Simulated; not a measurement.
With plane-wave PAW PBE, WS2 in the hexagonal phase (P6_3/mmc; W on 2c, S on 4f) relaxes to a = 3.188 Å, c = 14.828 Å. W has 6 nearest neighbours from 2.42 Å (trigonal prismatic); S has 3 nearest neighbours from 2.42 Å (trigonal pyramidal). Against the elements it lies at -0.83 eV/atom, with no fitted shifts.

It is gapped at this level: 1.62 eV (indirect). The valence maximum lies at Γ and the conduction minimum on the H–K line, 53 % of the way from H (4 equivalent valleys).

Measured, for comparison: gap (eV) 1.35 [bulk 2H; room temperature; as given in Carlos M. O. Bastos, Rafael Besse, Juarez L. F. Da Silva et al., Physical Review Materials (2019), arXiv:1903.08112] against 1.62 (no spin–orbit coupling); a (Å) 3.153 [room temperature; 300 K; as given in arXiv:1605.07067] against 3.188; c (Å) 12.323 [room temperature; 300 K; as given in arXiv:1605.07067] against 14.828 (so far off that another phase or state, or a fault of the measured value, is possible). The calculation is for a static lattice.

Symmetry was held in the PBE relaxation. The run is not spin-polarised. The volume lies over 15 % above that of the usual cell of this phase: another minimum, or an error of the functional. A crystal of weakly bound layers computed without a dispersion correction: the cell and the soft elastic constants depend strongly on that. The references are the lowest solids computed at this level, not always the standard phases. Scalar-relativistic: spin–orbit coupling is off unless named, which matters more the heavier the elements.

Potentials: the earlier of the program's two PAW sets.
